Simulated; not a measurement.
# CH₂N (doublet): PBE, BLYP, r2SCAN, B97M-V, PBE0, B3LYP, wB97M-V, B2PLYP over vertical spin and charge gaps, def2-QZVPP, part 2 of 3

Gaussian basis; def2-QZVPP, all electrons in the functionals, frozen cores in the correlation of double hybrids and RPA. Earlier steps stand in the parts before.

### Step 14. B97M-V, charge 0, doublet

The input, in.yaml:

```yaml
crystal:
  periodic: [false, false, false]
  atoms:
    - {symbol: N, position_ang: [0.000000, 0.000000, 0.510827]}
    - {symbol: C, position_ang: [0.000000, 0.000000, -0.774802]}
    - {symbol: H, position_ang: [0.000000, 0.856858, 1.066986]}
    - {symbol: H, position_ang: [0.000000, -0.856858, 1.066986]}
basis:
  gaussian: {orbitals: "def2-QZVPP.json"}
magnetization: {spin_polarized: true, initial_magnetization: 1}
hamiltonian: {xc: {name: B97M-V}}
```

Command:

```console
$ dft run in.yaml --threads 1 --pin off --events-out ev --progress --plain --max-ram 2393MiB
```

The log of the run (excerpt; [...] marks lines left out):

```text
Functional definition: B97M-V
  name "B97M-V"
  cite "Mardirossian & Head-Gordon, J. Chem. Phys. 142, 074111 (2015) doi:10.1063/1.4907719"
  cite "Becke, J. Chem. Phys. 107, 8554 (1997) doi:10.1063/1.475007"
  cite "Vydrov & Van Voorhis, J. Chem. Phys. 133, 244103 (2010) doi:10.1063/1.3521275"
  # Of w^i u^j: cxij and so on, Table III.
[...]
  gx(w, u) = cx00 + cx01*u + cx02*u^2 + (cx10 + cx11*u)*w
[...]
  gos(w, u) = cos00 + cos01*u + cos03*u^3 + cos10*w + cos32*w^3*u^2
[...]
      + integral(e_c_pw_mod_opposite_spin*gos(b97_w_opposite, b97_u_opposite)) + vv10(b, c)
470 factors; their error is unknown
[...]
mean field -2556.96542254 eV, -93.9667461048 hartree, gradient 8.6e-5 eV, S^2 0.756609; 0 other end points of the search recorded, 0 dependent functions left out
reference -2556.96547359 eV, -93.9667479808 hartree; 8, 7 occupied and 166, 167 virtual orbitals, 470 factors
Total energy: -2556.96547359 eV, -93.9667479808 hartree
```

Wall time 14 s (1 thread of Arm Neoverse N1, shared host); peak memory 0.27 GiB.

From the report: ⟨S²⟩ of the determinant 0.757 (pure doublet: 0.75).

### Step 15. B97M-V, charge 0, quartet

in.yaml: that of step 14 with these lines changed.

```diff
@@ -9,3 +9,3 @@
   gaussian: {orbitals: "def2-QZVPP.json"}
-magnetization: {spin_polarized: true, initial_magnetization: 1}
+magnetization: {spin_polarized: true, initial_magnetization: 3}
 hamiltonian: {xc: {name: B97M-V}}
```

Same command.

The log of the run (excerpt; [...] marks lines left out):

```text
Functional definition: B97M-V
  name "B97M-V"
  cite "Mardirossian & Head-Gordon, J. Chem. Phys. 142, 074111 (2015) doi:10.1063/1.4907719"
  cite "Becke, J. Chem. Phys. 107, 8554 (1997) doi:10.1063/1.475007"
  cite "Vydrov & Van Voorhis, J. Chem. Phys. 133, 244103 (2010) doi:10.1063/1.3521275"
  # Of w^i u^j: cxij and so on, Table III.
[...]
  gx(w, u) = cx00 + cx01*u + cx02*u^2 + (cx10 + cx11*u)*w
[...]
  gos(w, u) = cos00 + cos01*u + cos03*u^3 + cos10*w + cos32*w^3*u^2
[...]
      + integral(e_c_pw_mod_opposite_spin*gos(b97_w_opposite, b97_u_opposite)) + vv10(b, c)
470 factors; their error is unknown
[...]
mean field -2552.86311879 eV, -93.8159892229 hartree, gradient 3.5e-5 eV, S^2 3.756253; 0 other end points of the search recorded, 0 dependent functions left out
reference -2552.86317101 eV, -93.8159911419 hartree; 9, 6 occupied and 165, 168 virtual orbitals, 470 factors
Total energy: -2552.86317101 eV, -93.8159911419 hartree
```

Run time: 14 s. Hardware: 1 thread of Arm Neoverse N1, shared host; peak memory 0.27 GiB.

From the report: ⟨S²⟩ of the determinant 3.756 (pure quartet: 3.75).

From charge 0, doublet: +395.8 kJ/mol.

### Step 16. B97M-V, charge 1, singlet

in.yaml: that of step 15 with these lines changed.

```diff
@@ -9,3 +9,4 @@
   gaussian: {orbitals: "def2-QZVPP.json"}
-magnetization: {spin_polarized: true, initial_magnetization: 3}
+total_charge: 1
+magnetization: {spin_polarized: true, initial_magnetization: 0}
 hamiltonian: {xc: {name: B97M-V}}
```

The command is unchanged.

The log of the run (excerpt; [...] marks lines left out):

```text
Functional definition: B97M-V
  name "B97M-V"
  cite "Mardirossian & Head-Gordon, J. Chem. Phys. 142, 074111 (2015) doi:10.1063/1.4907719"
  cite "Becke, J. Chem. Phys. 107, 8554 (1997) doi:10.1063/1.475007"
  cite "Vydrov & Van Voorhis, J. Chem. Phys. 133, 244103 (2010) doi:10.1063/1.3521275"
  # Of w^i u^j: cxij and so on, Table III.
[...]
  gx(w, u) = cx00 + cx01*u + cx02*u^2 + (cx10 + cx11*u)*w
[...]
  gos(w, u) = cos00 + cos01*u + cos03*u^3 + cos10*w + cos32*w^3*u^2
[...]
      + integral(e_c_pw_mod_opposite_spin*gos(b97_w_opposite, b97_u_opposite)) + vv10(b, c)
470 factors; their error is unknown
[...]
mean field -2548.51321670 eV, -93.6561332695 hartree, gradient 3.4e-5 eV, S^2 0.000000; 1 other end points of the search recorded, 0 dependent functions left out
reference -2548.51325376 eV, -93.6561346314 hartree; 7, 7 occupied and 167, 167 virtual orbitals, 470 factors
Total energy: -2548.51325376 eV, -93.6561346314 hartree
```

It took 28 s on 1 thread of Arm Neoverse N1, shared host; peak memory 0.31 GiB.

From the report: ⟨S²⟩ of the determinant 0.000 (pure singlet: 0.00).

From charge 0, doublet: +815.5 kJ/mol.

### Step 17. B97M-V, charge 1, triplet

in.yaml: that of step 16 with these lines changed.

```diff
@@ -10,3 +10,3 @@
 total_charge: 1
-magnetization: {spin_polarized: true, initial_magnetization: 0}
+magnetization: {spin_polarized: true, initial_magnetization: 2}
 hamiltonian: {xc: {name: B97M-V}}
```

Launched as before.

The log of the run (excerpt; [...] marks lines left out):

```text
Functional definition: B97M-V
  name "B97M-V"
  cite "Mardirossian & Head-Gordon, J. Chem. Phys. 142, 074111 (2015) doi:10.1063/1.4907719"
  cite "Becke, J. Chem. Phys. 107, 8554 (1997) doi:10.1063/1.475007"
  cite "Vydrov & Van Voorhis, J. Chem. Phys. 133, 244103 (2010) doi:10.1063/1.3521275"
  # Of w^i u^j: cxij and so on, Table III.
[...]
  gx(w, u) = cx00 + cx01*u + cx02*u^2 + (cx10 + cx11*u)*w
[...]
  gos(w, u) = cos00 + cos01*u + cos03*u^3 + cos10*w + cos32*w^3*u^2
[...]
      + integral(e_c_pw_mod_opposite_spin*gos(b97_w_opposite, b97_u_opposite)) + vv10(b, c)
470 factors; their error is unknown
[...]
mean field -2546.03230864 eV, -93.5649615800 hartree, gradient 4.3e-5 eV, S^2 2.047270; 0 other end points of the search recorded, 0 dependent functions left out
reference -2546.03235611 eV, -93.5649633245 hartree; 8, 6 occupied and 166, 168 virtual orbitals, 470 factors
Total energy: -2546.03235611 eV, -93.5649633245 hartree
```

Wall time 14 s (1 thread of Arm Neoverse N1, shared host); peak memory 0.27 GiB.

From the report: ⟨S²⟩ of the determinant 2.047 (pure triplet: 2.00).

From charge 0, doublet: +1054.9 kJ/mol.

### Step 18. PBE0, charge 0, doublet

in.yaml: that of step 17 with these lines changed.

```diff
@@ -9,4 +9,4 @@
   gaussian: {orbitals: "def2-QZVPP.json"}
-total_charge: 1
-magnetization: {spin_polarized: true, initial_magnetization: 2}
-hamiltonian: {xc: {name: B97M-V}}
+magnetization: {spin_polarized: true, initial_magnetization: 1}
+hamiltonian: {xc: {name: PBE0}}
+output: {orbitals: {seedname: orbitals}}
```

Launched as before.

The log of the run (excerpt; [...] marks lines left out):

```text
Functional definition: PBE0
  name "PBE0"
  cite "Adamo & Barone, J. Chem. Phys. 110, 6158 (1999) doi:10.1063/1.478522"
  cite "Perdew, Burke & Ernzerhof, Phys. Rev. Lett. 77, 3865 (1996) doi:10.1103/PhysRevLett.77.3865"
  parent pbe
[...]
470 factors; their error is unknown
[...]
mean field -2554.14918602 eV, -93.8632513217 hartree, gradient 1.6e-5 eV, S^2 0.756383; 0 other end points of the search recorded, 0 dependent functions left out
reference -2554.14921282 eV, -93.8632523067 hartree; 8, 7 occupied and 166, 167 virtual orbitals, 470 factors
Total energy: -2554.14921282 eV, -93.8632523067 hartree
```

Wall time 5.5 s (1 thread of Arm Neoverse N1, shared host).

From the report: ⟨S²⟩ of the determinant 0.756 (pure doublet: 0.75).

### Step 19. PBE0, charge 0, quartet

in.yaml: that of step 18 with these lines changed.

```diff
@@ -9,3 +9,3 @@
   gaussian: {orbitals: "def2-QZVPP.json"}
-magnetization: {spin_polarized: true, initial_magnetization: 1}
+magnetization: {spin_polarized: true, initial_magnetization: 3}
 hamiltonian: {xc: {name: PBE0}}
```

The command is unchanged.

The log of the run (excerpt; [...] marks lines left out):

```text
Functional definition: PBE0
  name "PBE0"
  cite "Adamo & Barone, J. Chem. Phys. 110, 6158 (1999) doi:10.1063/1.478522"
  cite "Perdew, Burke & Ernzerhof, Phys. Rev. Lett. 77, 3865 (1996) doi:10.1103/PhysRevLett.77.3865"
  parent pbe
[...]
470 factors; their error is unknown
[...]
mean field -2550.34110917 eV, -93.7233070786 hartree, gradient 1.8e-5 eV, S^2 3.754834; 0 other end points of the search recorded, 0 dependent functions left out
reference -2550.34113670 eV, -93.7233080905 hartree; 9, 6 occupied and 165, 168 virtual orbitals, 470 factors
Total energy: -2550.34113670 eV, -93.7233080905 hartree
```

Run time: 4.9 s. Hardware: 1 thread of Arm Neoverse N1, shared host.

From the report: ⟨S²⟩ of the determinant 3.755 (pure quartet: 3.75).

From charge 0, doublet: +367.4 kJ/mol.

### Step 20. PBE0, charge 1, singlet

in.yaml: that of step 19 with these lines changed.

```diff
@@ -9,3 +9,4 @@
   gaussian: {orbitals: "def2-QZVPP.json"}
-magnetization: {spin_polarized: true, initial_magnetization: 3}
+total_charge: 1
+magnetization: {spin_polarized: true, initial_magnetization: 0}
 hamiltonian: {xc: {name: PBE0}}
```

Launched as before.

The log of the run (excerpt; [...] marks lines left out):

```text
Functional definition: PBE0
  name "PBE0"
  cite "Adamo & Barone, J. Chem. Phys. 110, 6158 (1999) doi:10.1063/1.478522"
  cite "Perdew, Burke & Ernzerhof, Phys. Rev. Lett. 77, 3865 (1996) doi:10.1103/PhysRevLett.77.3865"
  parent pbe
[...]
470 factors; their error is unknown
[...]
mean field -2545.54935399 eV, -93.5472133238 hartree, gradient 1.9e-6 eV, S^2 0.000000; 1 other end points of the search recorded, 0 dependent functions left out
reference -2545.54937254 eV, -93.5472140054 hartree; 7, 7 occupied and 167, 167 virtual orbitals, 470 factors
Total energy: -2545.54937254 eV, -93.5472140054 hartree
```

Wall time 10 s (1 thread of Arm Neoverse N1, shared host); peak memory 0.29 GiB.

From the report: ⟨S²⟩ of the determinant 0.000 (pure singlet: 0.00).

From charge 0, doublet: +829.8 kJ/mol.

### Step 21. PBE0, charge 1, triplet

in.yaml: that of step 20 with these lines changed.

```diff
@@ -10,3 +10,3 @@
 total_charge: 1
-magnetization: {spin_polarized: true, initial_magnetization: 0}
+magnetization: {spin_polarized: true, initial_magnetization: 2}
 hamiltonian: {xc: {name: PBE0}}
```

The command is unchanged.

The log of the run (excerpt; [...] marks lines left out):

```text
Functional definition: PBE0
  name "PBE0"
  cite "Adamo & Barone, J. Chem. Phys. 110, 6158 (1999) doi:10.1063/1.478522"
  cite "Perdew, Burke & Ernzerhof, Phys. Rev. Lett. 77, 3865 (1996) doi:10.1103/PhysRevLett.77.3865"
  parent pbe
[...]
470 factors; their error is unknown
[...]
mean field -2543.42299315 eV, -93.4690710041 hartree, gradient 1.1e-5 eV, S^2 2.045467; 0 other end points of the search recorded, 0 dependent functions left out
reference -2543.42301761 eV, -93.4690719031 hartree; 8, 6 occupied and 166, 168 virtual orbitals, 470 factors
Total energy: -2543.42301761 eV, -93.4690719031 hartree
```

It took 4.9 s on 1 thread of Arm Neoverse N1, shared host.

From the report: ⟨S²⟩ of the determinant 2.045 (pure triplet: 2.00).

From charge 0, doublet: +1034.9 kJ/mol.

### Step 22. B3LYP, charge 0, doublet

in.yaml: that of step 21 with these lines changed.

```diff
@@ -9,5 +9,3 @@
   gaussian: {orbitals: "def2-QZVPP.json"}
-total_charge: 1
-magnetization: {spin_polarized: true, initial_magnetization: 2}
-hamiltonian: {xc: {name: PBE0}}
-output: {orbitals: {seedname: orbitals}}
+magnetization: {spin_polarized: true, initial_magnetization: 1}
+hamiltonian: {xc: {name: B3LYP}}
```

Launched as before.

The log of the run (excerpt; [...] marks lines left out):

```text
Functional definition: B3LYP
  name "B3LYP"
  cite "Stephens, Devlin, Chabalowski & Frisch, J. Phys. Chem. 98, 11623 (1994) doi:10.1021/j100096a001"
  cite "Becke, Phys. Rev. A 38, 3098 (1988) doi:10.1103/PhysRevA.38.3098"
  cite "Lee, Yang & Parr, Phys. Rev. B 37, 785 (1988) doi:10.1103/PhysRevB.37.785"
  cite "Vosko, Wilk & Nusair, Can. J. Phys. 58, 1200 (1980) doi:10.1139/p80-159"
[...]
470 factors; their error is unknown
[...]
mean field -2557.38560801 eV, -93.9821876361 hartree, gradient 6.0e-5 eV, S^2 0.755058; 0 other end points of the search recorded, 0 dependent functions left out
reference -2557.38580636 eV, -93.9821949254 hartree; 8, 7 occupied and 166, 167 virtual orbitals, 470 factors
Total energy: -2557.38580636 eV, -93.9821949254 hartree
```

It took 6 s on 1 thread of Arm Neoverse N1, shared host.

From the report: ⟨S²⟩ of the determinant 0.755 (pure doublet: 0.75).

### Step 23. B3LYP, charge 0, quartet

in.yaml: that of step 22 with these lines changed.

```diff
@@ -9,3 +9,3 @@
   gaussian: {orbitals: "def2-QZVPP.json"}
-magnetization: {spin_polarized: true, initial_magnetization: 1}
+magnetization: {spin_polarized: true, initial_magnetization: 3}
 hamiltonian: {xc: {name: B3LYP}}
```

Same command.

The log of the run (excerpt; [...] marks lines left out):

```text
Functional definition: B3LYP
  name "B3LYP"
  cite "Stephens, Devlin, Chabalowski & Frisch, J. Phys. Chem. 98, 11623 (1994) doi:10.1021/j100096a001"
  cite "Becke, Phys. Rev. A 38, 3098 (1988) doi:10.1103/PhysRevA.38.3098"
  cite "Lee, Yang & Parr, Phys. Rev. B 37, 785 (1988) doi:10.1103/PhysRevB.37.785"
  cite "Vosko, Wilk & Nusair, Can. J. Phys. 58, 1200 (1980) doi:10.1139/p80-159"
[...]
470 factors; their error is unknown
[...]
mean field -2553.25185536 eV, -93.8302750283 hartree, gradient 9.0e-5 eV, S^2 3.754606; 0 other end points of the search recorded, 0 dependent functions left out
reference -2553.25204811 eV, -93.8302821117 hartree; 9, 6 occupied and 165, 168 virtual orbitals, 470 factors
Total energy: -2553.25204811 eV, -93.8302821117 hartree
```

Wall time 5.5 s (1 thread of Arm Neoverse N1, shared host).

From the report: ⟨S²⟩ of the determinant 3.755 (pure quartet: 3.75).

From charge 0, doublet: +398.8 kJ/mol.

### Step 24. B3LYP, charge 1, singlet

in.yaml: that of step 23 with these lines changed.

```diff
@@ -9,3 +9,4 @@
   gaussian: {orbitals: "def2-QZVPP.json"}
-magnetization: {spin_polarized: true, initial_magnetization: 3}
+total_charge: 1
+magnetization: {spin_polarized: true, initial_magnetization: 0}
 hamiltonian: {xc: {name: B3LYP}}
```

Same command.

The log of the run (excerpt; [...] marks lines left out):

```text
Functional definition: B3LYP
  name "B3LYP"
  cite "Stephens, Devlin, Chabalowski & Frisch, J. Phys. Chem. 98, 11623 (1994) doi:10.1021/j100096a001"
  cite "Becke, Phys. Rev. A 38, 3098 (1988) doi:10.1103/PhysRevA.38.3098"
  cite "Lee, Yang & Parr, Phys. Rev. B 37, 785 (1988) doi:10.1103/PhysRevB.37.785"
  cite "Vosko, Wilk & Nusair, Can. J. Phys. 58, 1200 (1980) doi:10.1139/p80-159"
[...]
470 factors; their error is unknown
[...]
mean field -2548.77784750 eV, -93.6658582719 hartree, gradient 1.2e-5 eV, S^2 0.000000; 1 other end points of the search recorded, 0 dependent functions left out
reference -2548.77801115 eV, -93.6658642859 hartree; 7, 7 occupied and 167, 167 virtual orbitals, 470 factors
Total energy: -2548.77801115 eV, -93.6658642859 hartree
```

It took 11 s on 1 thread of Arm Neoverse N1, shared host; peak memory 0.29 GiB.

From the report: ⟨S²⟩ of the determinant 0.000 (pure singlet: 0.00).

From charge 0, doublet: +830.5 kJ/mol.

### Step 25. B3LYP, charge 1, triplet

in.yaml: that of step 24 with these lines changed.

```diff
@@ -10,3 +10,3 @@
 total_charge: 1
-magnetization: {spin_polarized: true, initial_magnetization: 0}
+magnetization: {spin_polarized: true, initial_magnetization: 2}
 hamiltonian: {xc: {name: B3LYP}}
```

The command is unchanged.

The log of the run (excerpt; [...] marks lines left out):

```text
Functional definition: B3LYP
  name "B3LYP"
  cite "Stephens, Devlin, Chabalowski & Frisch, J. Phys. Chem. 98, 11623 (1994) doi:10.1021/j100096a001"
  cite "Becke, Phys. Rev. A 38, 3098 (1988) doi:10.1103/PhysRevA.38.3098"
  cite "Lee, Yang & Parr, Phys. Rev. B 37, 785 (1988) doi:10.1103/PhysRevB.37.785"
  cite "Vosko, Wilk & Nusair, Can. J. Phys. 58, 1200 (1980) doi:10.1139/p80-159"
[...]
470 factors; their error is unknown
[...]
mean field -2546.38843588 eV, -93.5780490144 hartree, gradient 2.7e-5 eV, S^2 2.027005; 0 other end points of the search recorded, 0 dependent functions left out
reference -2546.38861079 eV, -93.5780554422 hartree; 8, 6 occupied and 166, 168 virtual orbitals, 470 factors
Total energy: -2546.38861079 eV, -93.5780554422 hartree
```

Wall time 6 s (1 thread of Arm Neoverse N1, shared host).

From the report: ⟨S²⟩ of the determinant 2.027 (pure triplet: 2.00).

From charge 0, doublet: +1061.1 kJ/mol.

[end of part 2 of 3]
